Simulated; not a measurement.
# AlH2(NMe2) (C₂H₈AlN): one molecule under many settings

How do the results and run time of AlH2(NMe2) (C₂H₈AlN) respond when the settings are drawn wide?

Program: an electronic-structure code, Gaussian basis. Level of theory: the settings change from run to run. These are calculated values, not measurements.

**1. The relaxed structure**

The geometry comes from an earlier relaxation with PBE0-D4/def2-SVP; it is a stationary point, not always the lowest conformer.

12 atoms, charge 0, spin multiplicity 1.

Atoms are counted from 1 here; the program's logs count them from 0.

Bond lengths: Al1–H2 1.587 Å, Al1–H3 1.588 Å, Al1–N4 1.785 Å, N4–C5 1.442 Å, N4–C6 1.442 Å, C5–H7 1.108 Å, C5–H8 1.101 Å, C5–H9 1.108 Å, C6–H10 1.101 Å, C6–H11 1.108 Å, C6–H12 1.108 Å. Angles: H2–Al1–H3 125.3°, H2–Al1–N4 117.3°, H3–Al1–N4 117.3°, Al1–N4–C5 123.6°, Al1–N4–C6 123.6°, C5–N4–C6 112.8°, N4–C5–H7 111.9°, N4–C5–H8 111.0°, N4–C5–H9 111.9°, H7–C5–H8 107.6°, H7–C5–H9 106.8°, H8–C5–H9 107.6°, N4–C6–H10 111.0°, N4–C6–H11 111.9°, N4–C6–H12 111.8°, H10–C6–H11 107.6°, H10–C6–H12 107.6°, H11–C6–H12 106.8°.

**2. CAM-B3LYP/def2-SVP**

This run has the search for lower states set to off.

File in.yaml:

```yaml
crystal:
  periodic: [false, false, false]
  atoms:
    - {symbol: Al, position_ang: [0.932599, 1.612595, 0.003391]}
    - {symbol: H, position_ang: [1.710544, 2.007984, -1.322613]}
    - {symbol: H, position_ang: [0.895523, 2.472680, 1.337292]}
    - {symbol: N, position_ang: [0.038180, 0.067558, -0.000532]}
    - {symbol: C, position_ang: [-0.709990, -0.423981, 1.130458]}
    - {symbol: C, position_ang: [-0.013992, -0.822576, -1.134215]}
    - {symbol: H, position_ang: [-1.782389, -0.561889, 0.887416]}
    - {symbol: H, position_ang: [-0.648889, 0.276281, 1.978043]}
    - {symbol: H, position_ang: [-0.332521, -1.405584, 1.479939]}
    - {symbol: H, position_ang: [0.564134, -0.418423, -1.979759]}
    - {symbol: H, position_ang: [0.399632, -1.822217, -0.893816]}
    - {symbol: H, position_ang: [-1.052820, -0.982426, -1.485594]}
basis:
  gaussian: {orbitals: def2-SVP}
hamiltonian: {xc: {name: CAM-B3LYP}}
scf: {lower_state_search: off}
output: {forces: true}
```

Run with:

```console
$ dft run in.yaml --threads 4 --pin off --events-out ev --progress --plain --max-ram 3916MiB
```

What it wrote, cut to the lines that bear on the results:

```text
Functional definition: CAM-B3LYP
  name "CAM-B3LYP"
  cite "Yanai, Tew & Handy, Chem. Phys. Lett. 393, 51 (2004) doi:10.1016/j.cplett.2004.06.011"
  cite "Iikura, Tsuneda, Yanai & Hirao, J. Chem. Phys. 115, 3540 (2001) doi:10.1063/1.1383587"
  cite "Becke, Phys. Rev. A 38, 3098 (1988) doi:10.1103/PhysRevA.38.3098"
  cite "Lee, Yang & Parr, Phys. Rev. B 37, 785 (1988) doi:10.1103/PhysRevB.37.785"
  cite "Vosko, Wilk & Nusair, Can. J. Phys. 58, 1200 (1980) doi:10.1139/p80-159"
[...]
  # Exact exchange under (alpha + beta erf(omega r))/r, Becke's under what is left of 1/r.
[...]
1010 factors; integrals over basis functions are off by at most 1.4e-3 eV
316 factors; integrals over basis functions are off by at most 1.2e-5 eV
[...]
mean field -10284.83087650 eV, -377.9605634026 hartree, gradient 3.3e-6 eV, S^2 0.000000; 0 other end points of the search recorded, 0 dependent functions left out
[...]
reference -10284.83099866 eV, -377.9605678918 hartree; 20, 20 occupied and 80, 80 virtual orbitals, 1010 factors
Total energy: -10284.83099866 eV, -377.9605678918 hartree
Atom 0 at     0.932599     1.612595     0.003391 Å, force    -0.003514    -0.046046     0.008149 eV/Å
Atom 1 at     1.710544     2.007984    -1.322613 Å, force    -0.053408    -0.010620     0.092889 eV/Å
Atom 2 at     0.895523     2.472680     1.337292 Å, force     0.004756    -0.044973    -0.100610 eV/Å
Atom 3 at     0.038180     0.067558    -0.000532 Å, force     0.146742     0.257455     0.002886 eV/Å
Atom 4 at    -0.709990    -0.423981     1.130458 Å, force    -0.084469    -0.051945     0.130239 eV/Å
Atom 5 at    -0.013992    -0.822576    -1.134215 Å, force    -0.007128    -0.095550    -0.134104 eV/Å
Atom 6 at    -1.782389    -0.561889     0.887416 Å, force     0.020588    -0.000988     0.004575 eV/Å
Atom 7 at    -0.648889     0.276281     1.978043 Å, force    -0.008041    -0.024940    -0.015300 eV/Å
Atom 8 at    -0.332521    -1.405584     1.479939 Å, force    -0.008821     0.018546    -0.008698 eV/Å
Atom 9 at     0.564134    -0.418423    -1.979759 Å, force    -0.016845    -0.019945     0.015633 eV/Å
Atom 10 at     0.399632    -1.822217    -0.893816 Å, force    -0.010680     0.019228    -0.002782 eV/Å
Atom 11 at    -1.052820    -0.982426    -1.485594 Å, force     0.020818    -0.000223     0.007122 eV/Å
Dipole moment:    -0.110810    -0.184154    -0.001758 e Å
Checks for a lower state left out: stability, starts, cluster_reference, orbital_swaps, neighbouring_geometries, increment
```

Run time: 1.1 s. Hardware: 4 threads of Arm Neoverse V1, shared host.

Largest force 0.296 eV/Å, dipole 1.03 D.

**3. wPBEh/def2-SVPD**

Set apart from the defaults: density fitting with def2-universal-jkfit.

in.yaml: that of step 2 with these lines changed.

```diff
@@ -16,5 +16,4 @@
 basis:
-  gaussian: {orbitals: def2-SVP}
-hamiltonian: {xc: {name: CAM-B3LYP}}
-scf: {lower_state_search: off}
-output: {forces: true}
+  gaussian: {orbitals: def2-SVPD, fitting: {mean_field: def2-universal-jkfit}}
+hamiltonian: {xc: {name: wPBEh}}
+scf: {omitted_lower_state_checks: [starts]}
```

Same command.

What it wrote, cut to the lines that bear on the results:

```text
Functional definition: wPBEh
  name "wPBEh"
  cite "Heyd, Scuseria & Ernzerhof, J. Chem. Phys. 118, 8207 (2003) doi:10.1063/1.1564060"
  cite "Krukau, Vydrov, Izmaylov & Scuseria, J. Chem. Phys. 125, 224106 (2006) doi:10.1063/1.2404663"
  cite "Heyd & Scuseria, J. Chem. Phys. 120, 7274 (2004) doi:10.1063/1.1668634"
  cite "Ernzerhof & Perdew, J. Chem. Phys. 109, 3313 (1998) doi:10.1063/1.476928"
  cite "Perdew, Burke & Ernzerhof, Phys. Rev. Lett. 77, 3865 (1996) doi:10.1103/PhysRevLett.77.3865"
  parent pbe
[...]
499 factors; integrals over basis functions are off by at most 3.9e-1 eV
499 factors; integrals over basis functions are off by at most 1.9e-7 eV
[...]
mean field -10280.17504015 eV, -377.7894645725 hartree, gradient 3.3e-5 eV, S^2 0.000000; 0 other end points of the search recorded, 0 dependent functions left out
reference -10280.17509294 eV, -377.7894665127 hartree; 20, 20 occupied and 128, 128 virtual orbitals, 499 factors
Total energy: -10280.17509294 eV, -377.7894665127 hartree
Checks for a lower state left out: starts
```

It took 1.5 s on 4 threads of Arm Neoverse V1, shared host.

**4. RPA/STO-3G**

This run has correlated electrons set to all, the search for lower states set to full.

in.yaml: that of step 3 with these lines changed.

```diff
@@ -16,4 +16,5 @@
 basis:
-  gaussian: {orbitals: def2-SVPD, fitting: {mean_field: def2-universal-jkfit}}
-hamiltonian: {xc: {name: wPBEh}}
-scf: {omitted_lower_state_checks: [starts]}
+  gaussian: {orbitals: STO-3G}
+hamiltonian: {xc: {name: PBE0}}
+correlation: {method: rpa, electrons: all}
+scf: {lower_state_search: full}
```

The command is unchanged.

What it wrote:

```text
Functional definition: PBE0
  name "PBE0"
  cite "Adamo & Barone, J. Chem. Phys. 110, 6158 (1999) doi:10.1063/1.478522"
  cite "Perdew, Burke & Ernzerhof, Phys. Rev. Lett. 77, 3865 (1996) doi:10.1103/PhysRevLett.77.3865"
  parent pbe
  parameter a = 0.25
  parameter kappa = 0.804
  parameter beta = 0.06672455060314922
  exchange = (1 - a)*pbe_x(kappa = kappa, mu = beta*pi^2/3) + a*exact_x
  correlation = pbe_c(beta = beta)
414 factors; integrals over basis functions are off by at most 3.8e-5 eV
mean field evaluation 1: about -10158.0718 eV, gradient 2.3e1 eV
mean field evaluation 2: about -10158.0403 eV, gradient 2.3e1 eV
mean field evaluation 4: about -10159.6823 eV, gradient 3.9e0 eV
mean field evaluation 8: about -10159.7292 eV, gradient 2.1e-2 eV
mean field -10159.72916377 eV, -373.3631602569 hartree, gradient 7.0e-6 eV, S^2 0.000000; 0 other end points of the search recorded, 0 dependent functions left out
reference -10128.79048365 eV, -372.2261847335 hartree; 20, 20 occupied and 12, 12 virtual orbitals, 414 factors
Total energy: -10138.51926566 eV, -372.5837108780 hartree
```

Wall time 0.7 s (4 threads of Arm Neoverse V1, shared host).

**5. BHLYP/STO-3G**

Options: charge +1, multiplicity 2, the search for lower states set to off.

in.yaml: that of step 4 with these lines changed.

```diff
@@ -17,4 +17,5 @@
   gaussian: {orbitals: STO-3G}
-hamiltonian: {xc: {name: PBE0}}
-correlation: {method: rpa, electrons: all}
-scf: {lower_state_search: full}
+total_charge: 1
+magnetization: {spin_polarized: true, initial_magnetization: 1}
+hamiltonian: {xc: {name: BHLYP}}
+scf: {lower_state_search: off}
```

Launched as before.

What it wrote, cut to the lines that bear on the results:

```text
Functional definition: BHLYP
  name "BHLYP"
  cite "Becke, J. Chem. Phys. 98, 1372 (1993) doi:10.1063/1.464304"
  cite "Becke, Phys. Rev. A 38, 3098 (1988) doi:10.1103/PhysRevA.38.3098"
  cite "Lee, Yang & Parr, Phys. Rev. B 37, 785 (1988) doi:10.1103/PhysRevB.37.785"
[...]
413 factors; integrals over basis functions are off by at most 3.8e-5 eV
[...]
mean field -10159.30216153 eV, -373.3474682138 hartree, gradient 5.6e-6 eV, S^2 0.755378; 0 other end points of the search recorded, 0 dependent functions left out
reference -10159.30230244 eV, -373.3474733921 hartree; 20, 19 occupied and 12, 13 virtual orbitals, 413 factors
Total energy: -10159.30230244 eV, -373.3474733921 hartree
Checks for a lower state left out: stability, starts, cluster_reference, orbital_swaps, neighbouring_geometries, increment
```

Wall time 0.46 s (4 threads of Arm Neoverse V1, shared host).

⟨S²⟩ 0.755.

**6. All runs side by side**

```csv
level,charge,multiplicity,geometry,functions,energy (eV),time
CAM-B3LYP/def2-SVP,0,1,relaxed,100,-10284.831,1.1 s
wPBEh/def2-SVPD,0,1,relaxed,148,-10280.175,1.5 s
RPA/STO-3G,0,1,relaxed,32,-10138.519,0.7 s
BHLYP/STO-3G,1,2,relaxed,32,-10159.302,0.46 s
```

**7. Summary of results**

| quantity | value |
| --- | --- |
| runs | 4 |
| quickest | BHLYP/STO-3G, 0.46 s |
| slowest | wPBEh/def2-SVPD, 1.5 s |
| spread of total energies, same state and geometry | 146.3 eV |

**Reading.** wPBEh/def2-SVPD took 3 times as long as BHLYP/STO-3G. The jobs differ in tasks and options as well as level. The totals spread over 146 eV; they can't be compared across methods or bases. At the PBE0-D4/def2-SVP geometry and in the same state, runs without warnings or point charges leave forces up to 0.30 eV/Å (CAM-B3LYP/def2-SVP).
